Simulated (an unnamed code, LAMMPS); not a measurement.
Rock-salt RbCl, bulk modulus

Reference value: 18.7 GPa (measured, 4 K, zero-point motion not removed; as tabulated in Doll and Stoll (1998), arXiv:cond-mat/9801031).

```csv
level (code),value (GPa),cell (Å³/atom)
"ionic model catlow1977 (shell model, LAMMPS)",18.0,33.99
"ionic model joung2008 (rigid ions, set for SPC/E water, LAMMPS)",24.7,35.00
LDA (unnamed code),?,32.42
PBE (unnamed code),14.2,37.58
PBEsol (unnamed code),16.5,35.02
HSE06 (unnamed code),15.0,36.92
PBE0 (unnamed code),15.0,36.85
Hartree–Fock (unnamed code),?,40.73
```

### Question
What belongs in the gaps?

### Answer

- LDA (unnamed code), value (GPa): 21.8
- Hartree–Fock (unnamed code), value (GPa): 12.7

Differences against the reference: ionic model catlow1977 -3.7 %, ionic model joung2008 +32 %, LDA +16.6 %, PBE -24 %, PBEsol -11.8 %, HSE06 -19.8 %, PBE0 -19.8 %, Hartree–Fock -32 %.

Leaving aside ionic model catlow1977 (such potentials are often fitted to it), ionic model joung2008 (such potentials are often fitted to it): Once the reference is moved by up to 5.3 % (a margin picked here for doubts on the reference and the settings, and for temperature and zero-point motion) and values within 1.7 % count as equal, the nearest can be PBEsol (-11.8 %) or LDA (+16.6 %). Farthest off among them: Hartree–Fock (-32 %).

The measured value isn't corrected to a static lattice, so vibrations enter the comparison.  Hartree–Fock leaves out electron correlation, and with it the dispersion attraction between the ions, so its rock-salt cell comes out too large and too soft. Each level is taken at its own relaxed cell. Cutoffs and k meshes differ between the levels. The unnamed code's density-functional and Hartree–Fock values are scalar-relativistic unless marked +SOC, with PAW data made under PBE.

Empirical potentials (ionic model catlow1977, ionic model joung2008) are fitted to chosen data: where that held the value shown, agreement is built in, and what lay outside the fit can be far off.

Differences are worked out from the printed values.
